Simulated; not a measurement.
SnS2 (CdI2 type): measured values beside static-lattice DFT from the program (plane waves, PAW), each functional on its own relaxed cell.

Basis and source of the measured values:
- a, c: room temperature; as given in arXiv:1803.05430
- gap: indirect; temperature not stated; as given in Joseph M. Gonzalez, Ivan I. Oleynik, Physical review. B. (2016), arXiv:1609.04381
- ΔH_f: room temperature; 298 K; as given in Yubo Zhang, Daniil A. Kitchaev, Julia Yang et al., npj Computational Materials (2018), doi:10.1038/s41524-018-0065-z

| quantity | measured | LDA | PBE | PBE+D3(BJ) |
|---|---|---|---|---|
| a (Å) | 3.646 | 3.632 | 3.702 | … |
| c (Å) | 5.893 | 5.701 | 6.983 | … |
| gap (eV) | 2.18 | 1.02 | 1.54 | … |
| ΔH_f (eV/atom) | -0.53 | -0.43 | -0.39 | … |

Question: Fill in the missing entries.

Answer: 
- a (Å), PBE+D3(BJ): 3.669
- c (Å), PBE+D3(BJ): 5.806
- gap (eV), PBE+D3(BJ): 1.22
- ΔH_f (eV/atom), PBE+D3(BJ): -0.45

A length over 15 % off may mean another phase or state, or a fault of the measured value.

Where the basis is not the static lattice, differences also hold thermal and zero-point effects, which the calculations leave out.

Relaxed far from the usual cell of the phase: SnS2, CdI2 type with PBE. Weakly bound layers, chains or molecules computed without a dispersion correction, so cells and soft constants are ill determined: SnS2, CdI2 type with LDA; SnS2, CdI2 type with PBE. All cells were relaxed under the symmetry of their starts (and spin orders); stability against distortions was not tested throughout. Spin–orbit coupling is left out wherever it is not named.

Potentials: the later of the program's two PAW sets.

The program is a plane-wave DFT code.

Formation energies count from the lowest solids of the elements computed at the same level, not from gases.
